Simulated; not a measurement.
# BH₃O (triplet): one geometry, many settings at distance B1–H4 along a hydrogen transfer = 1.539 Å

What do other methods and options give for BH₃O (triplet) at this geometry, and how long do they take?

Method: the settings change from run to run; program: unnamed code, Gaussian basis.

17 further runs of the same task are left out: 8 for a known fault of the program, 1 for a mislabelled method, 8 that didn't finish.

**1. What is computed**

The geometry derives from fragments relaxed apart (PBE0/def2-TZVP) and kept rigid, so it is no stationary point. A hydrogen atom is moved between rigid fragments.

5 atoms, charge 0, spin multiplicity 3.

Atoms are counted from 1 here; the program's logs count them from 0.

Bond lengths: B1–H2 1.193 Å, B1–H3 1.193 Å, H4–O5 1.250 Å. Angles: H2–B1–H3 120.0°.

Coordinates:

```xyz
5
BH3O
B    -1.5073    0.0000    0.0000
H    -2.1041    1.0336    0.0000
H    -2.1041   -1.0336    0.0000
H     0.0316    0.0000    0.0000
O     1.2816    0.0000    0.0000
```

**2. NEVPT2(4,6)/cc-pVDZ**

File in.yaml:

```yaml
crystal:
  periodic: [false, false, false]
  atoms:
    - {symbol: B, position_ang: [-1.507350, 0.000000, 0.000000]}
    - {symbol: H, position_ang: [-2.104083, 1.033571, 0.000000]}
    - {symbol: H, position_ang: [-2.104083, -1.033571, 0.000000]}
    - {symbol: H, position_ang: [0.031650, 0.000000, 0.000000]}
    - {symbol: O, position_ang: [1.281650, 0.000000, 0.000000]}
basis:
  gaussian: {orbitals: cc-pVDZ}
magnetization: {spin_polarized: false, initial_magnetization: 2}
correlation: {method: sc_nevpt2, electrons: outside_noble_gas, active_space: {window: {electrons: 4, orbitals: 6}}}
```

Command:

```console
$ dft run in.yaml --threads 1 --pin off --events-out ev --progress --plain --max-ram 2393MiB
```

Log:

```text
Functional definition: HF
  name "HF"
  cite "Fock, Z. Phys. 61, 126 (1930) doi:10.1007/BF01340294"
  parent pbe
  exchange = exact_x
  correlation = 0
388 factors; integrals over basis functions are off by at most 1.5e-3 eV
mean field evaluation 1: about -2745.3594 eV, gradient 2.8e1 eV
mean field evaluation 2: about -2745.3595 eV, gradient 2.8e1 eV
mean field evaluation 4: about -2750.9001 eV, gradient 7.1e0 eV
mean field evaluation 8: about -2751.1997 eV, gradient 5.7e-1 eV
mean field evaluation 16: about -2751.2280 eV, gradient 2.5e-6 eV
mean field evaluation 32: about -2748.3036 eV, gradient 2.6e0 eV
mean field evaluation 64: about -2750.8449 eV, gradient 6.8e0 eV
mean field evaluation 96: about -2751.2239 eV, gradient 2.4e-4 eV
mean field evaluation 128: about -2751.2239 eV, gradient 7.1e-4 eV
mean field -2751.22798924 eV, -101.1057637554 hartree, gradient 6.4e-6 eV, S^2 2.000000; 16 other end points of the search recorded, 0 dependent functions left out
reference -2751.22798924 eV, -101.1057637554 hartree; 9, 7 occupied and 34, 36 virtual orbitals, 388 factors
state -2752.53054451 eV, -101.1536317784 hartree
state -2752.53054451 eV, -101.1536317784 hartree; corrected -2757.87490336 eV, -101.3500333438 hartree
Total energy: -2757.87490336 eV, -101.3500333438 hartree
```

Wall time 5.5 s (1 thread of Arm Neoverse V1, shared host).

From the report: 112 determinants; active occupations 1.96, 1.00, 1.00, 0.04, 0.00, 0.00.

**3. CCSD(T) on ROHF/6-31++G****

in.yaml: that of step 2 with these lines changed.

```diff
@@ -9,4 +9,6 @@
 basis:
-  gaussian: {orbitals: cc-pVDZ}
+  gaussian: {orbitals: "6-31++G**"}
 magnetization: {spin_polarized: false, initial_magnetization: 2}
-correlation: {method: sc_nevpt2, electrons: outside_noble_gas, active_space: {window: {electrons: 4, orbitals: 6}}}
+correlation: {method: ccsd_t, electrons: outside_noble_gas, diis_vectors: 4}
+accuracy: high
+scf: {omitted_lower_state_checks: [cluster_reference]}
```

Launched as before.

Log:

```text
Functional definition: HF
  name "HF"
  cite "Fock, Z. Phys. 61, 126 (1930) doi:10.1007/BF01340294"
  parent pbe
  exchange = exact_x
  correlation = 0
these checks for a lower state are left out or cut short: cluster_reference
1058 factors; integrals over basis functions are off by at most 3.6e-9 eV
mean field evaluation 1: about -2741.9085 eV, gradient 3.6e1 eV
mean field evaluation 2: about -2741.9092 eV, gradient 3.6e1 eV
mean field evaluation 4: about -2750.7184 eV, gradient 6.2e0 eV
mean field evaluation 8: about -2751.1774 eV, gradient 3.2e-1 eV
mean field evaluation 16: about -2751.1878 eV, gradient 1.8e-5 eV
mean field evaluation 32: about -2749.8533 eV, gradient 1.7e0 eV
mean field evaluation 64: about -2751.1878 eV, gradient 3.8e-2 eV
mean field evaluation 96: about -2751.1866 eV, gradient 2.7e-2 eV
mean field evaluation 128: about -2743.9132 eV, gradient 4.1e-1 eV
mean field evaluation 160: about -2751.1348 eV, gradient 2.5e0 eV
mean field -2751.18781888 eV, -101.1042875216 hartree, gradient 2.5e-8 eV, S^2 2.000000; 16 other end points of the search recorded, 0 dependent functions left out
2 core orbitals not correlated: weight in the atoms' cores, before any rotation towards them, 1.000 or more for the frozen orbitals, at most 0.000 for the correlated occupied ones
reference -2751.18781888 eV, -101.1042875216 hartree; 7, 5 occupied and 47, 49 virtual orbitals, 1058 factors
second order -6.38904596 eV of doubles, -0.26337901 eV of singles
cycle   1  -7.18611750 eV  change   -5.2e-1 eV  update   6.9e-2
cycle   2  -7.42571632 eV  change   -2.4e-1 eV  update   2.4e-2
cycle   3  -7.49349013 eV  change   -6.8e-2 eV  update   1.3e-2
cycle   4  -7.49445161 eV  change   -9.6e-4 eV  update   4.9e-3
cycle   5  -7.49388811 eV  change    5.6e-4 eV  update   2.9e-3
cycle   6  -7.49382313 eV  change    6.5e-5 eV  update   1.2e-3
cycle   7  -7.49423763 eV  change   -4.1e-4 eV  update   5.5e-4
cycle   8  -7.49456953 eV  change   -3.3e-4 eV  update   2.1e-4
cycle   9  -7.49476011 eV  change   -1.9e-4 eV  update   8.7e-5
cycle  10  -7.49485110 eV  change   -9.1e-5 eV  update   4.7e-5
cycle  11  -7.49486598 eV  change   -1.5e-5 eV  update   2.0e-5
cycle  12  -7.49487736 eV  change   -1.1e-5 eV  update   1.2e-5
cycle  13  -7.49487928 eV  change   -1.9e-6 eV  update   5.4e-6
cycle  14  -7.49488041 eV  change   -1.1e-6 eV  update   2.7e-6
cycle  15  -7.49488111 eV  change   -6.9e-7 eV  update   9.8e-7
cycle  16  -7.49488115 eV  change   -4.3e-8 eV  update   4.4e-7
cycle  17  -7.49488124 eV  change   -8.7e-8 eV  update   2.7e-7
cycle  18  -7.49488121 eV  change    2.4e-8 eV  update   1.5e-7
cycle  19  -7.49488120 eV  change    1.5e-8 eV  update   8.3e-8
cycle  20  -7.49488117 eV  change    2.4e-8 eV  update   3.9e-8
cycle  21  -7.49488118 eV  change   -3.1e-9 eV  update   2.0e-8
cycle  22  -7.49488098 eV  change    2.0e-7 eV  update   6.3e-8
cycle  23  -7.49488095 eV  change    2.5e-8 eV  update   1.8e-8
cycle  24  -7.49488094 eV  change    6.0e-9 eV  update   5.4e-9
cycle  25  -7.49488094 eV  change   1.8e-10 eV  update   2.3e-9
cycle  26  -7.49488094 eV  change  -6.1e-10 eV  update   1.0e-9
perturbative correction -0.14954234 eV, -0.0054955797 hartree
Total energy: -2758.83224216 eV, -101.3852148958 hartree
Checks for a lower state left out: cluster_reference
```

It took 5.5 s on 1 thread of Arm Neoverse V1, shared host; peak memory 0.27 GiB.

From the report: correlation -7.6444 eV; T1 0.026; largest double amplitude 0.05.

**4. MP2 on UHF/cc-pVDZ**

File in.yaml:

```yaml
crystal:
  periodic: [false, false, false]
  atoms:
    - {symbol: B, position_ang: [-1.507350, 0.000000, 0.000000]}
    - {symbol: H, position_ang: [-2.104083, 1.033571, 0.000000]}
    - {symbol: H, position_ang: [-2.104083, -1.033571, 0.000000]}
    - {symbol: H, position_ang: [0.031650, 0.000000, 0.000000]}
    - {symbol: O, position_ang: [1.281650, 0.000000, 0.000000]}
basis:
  gaussian: {orbitals: cc-pVDZ}
magnetization: {spin_polarized: true, initial_magnetization: 2}
correlation: {method: mp2, electrons: valence}
```

Launched as before.

Log:

```text
Functional definition: HF
  name "HF"
  cite "Fock, Z. Phys. 61, 126 (1930) doi:10.1007/BF01340294"
  parent pbe
  exchange = exact_x
  correlation = 0
388 factors; integrals over basis functions are off by at most 1.5e-3 eV
mean field evaluation 1: about -2750.0028 eV, gradient 1.4e1 eV
mean field evaluation 2: about -2750.0029 eV, gradient 1.4e1 eV
mean field evaluation 4: about -2751.6084 eV, gradient 2.6e0 eV
mean field evaluation 8: about -2751.7384 eV, gradient 2.6e-1 eV
mean field evaluation 16: about -2751.7375 eV, gradient 6.2e-2 eV
mean field evaluation 32: about -2751.7376 eV, gradient 6.3e-2 eV
mean field evaluation 64: about -2751.6575 eV, gradient 5.2e0 eV
mean field -2751.74097955 eV, -101.1246158013 hartree, gradient 5.2e-6 eV, S^2 2.058107; 9 other end points of the search recorded, 0 dependent functions left out
2 core orbitals not correlated: weight in the atoms' cores, before any rotation towards them, 1.000 or more for the frozen orbitals, at most 0.000 for the correlated occupied ones
reference -2751.74097955 eV, -101.1246158013 hartree; 7, 5 occupied and 34, 36 virtual orbitals, 388 factors
second order -5.95087316 eV of doubles, -0.00000000 eV of singles
Total energy: -2757.69185271 eV, -101.3433063565 hartree
```

It took 0.66 s on 1 thread of Arm Neoverse V1, shared host.

From the report: ⟨S²⟩ of the determinant 2.058 (pure triplet: 2.00).

**5. MP2 on UHF/cc-pVDZ**

in.yaml: that of step 4 with these lines changed.

```diff
@@ -11,2 +11,4 @@
 magnetization: {spin_polarized: true, initial_magnetization: 2}
-correlation: {method: mp2, electrons: valence}
+hamiltonian: {pseudopotentials: {relativity: none}}
+correlation: {method: mp2, electrons: outside_noble_gas}
+output: {forces: true}
```

Same command.

Log:

```text
Functional definition: HF
  name "HF"
  cite "Fock, Z. Phys. 61, 126 (1930) doi:10.1007/BF01340294"
  parent pbe
  exchange = exact_x
  correlation = 0
388 factors; integrals over basis functions are off by at most 1.5e-3 eV
mean field evaluation 1: about -2750.0028 eV, gradient 1.4e1 eV
mean field evaluation 2: about -2750.0029 eV, gradient 1.4e1 eV
mean field evaluation 4: about -2751.6084 eV, gradient 2.6e0 eV
mean field evaluation 8: about -2751.7384 eV, gradient 2.6e-1 eV
mean field evaluation 16: about -2751.7375 eV, gradient 6.2e-2 eV
mean field evaluation 32: about -2751.7376 eV, gradient 6.3e-2 eV
mean field evaluation 64: about -2751.6575 eV, gradient 5.2e0 eV
mean field -2751.74097955 eV, -101.1246158013 hartree, gradient 5.2e-6 eV, S^2 2.058107; 9 other end points of the search recorded, 0 dependent functions left out
2 core orbitals not correlated: weight in the atoms' cores, before any rotation towards them, 1.000 or more for the frozen orbitals, at most 0.000 for the correlated occupied ones
reference -2751.74097955 eV, -101.1246158013 hartree; 7, 5 occupied and 34, 36 virtual orbitals, 388 factors
second order -5.95087316 eV of doubles, -0.00000000 eV of singles
the calculation of the forces begins
mean field evaluation 96: about -2751.7410 eV, gradient 5.2e-6 eV
Total energy: -2757.69185271 eV, -101.3433063565 hartree
Atom 0 at    -1.507350     0.000000     0.000000 Å, force     0.578643     0.000000     0.000000 eV/Å
Atom 1 at    -2.104083     1.033571     0.000000 Å, force     0.229468     0.362851    -0.000000 eV/Å
Atom 2 at    -2.104083    -1.033571     0.000000 Å, force     0.229468    -0.362851    -0.000000 eV/Å
Atom 3 at     0.031650     0.000000     0.000000 Å, force     0.730721    -0.000000    -0.000000 eV/Å
Atom 4 at     1.281650     0.000000     0.000000 Å, force    -1.768300     0.000000     0.000000 eV/Å
Dipole moment:    -0.478129    -0.000000     0.000000 e Å
```

Wall time 0.84 s (1 thread of Arm Neoverse V1, shared host).

From the report: ⟨S²⟩ of the determinant 2.058 (pure triplet: 2.00).

(Continued in part 2 of 2.)
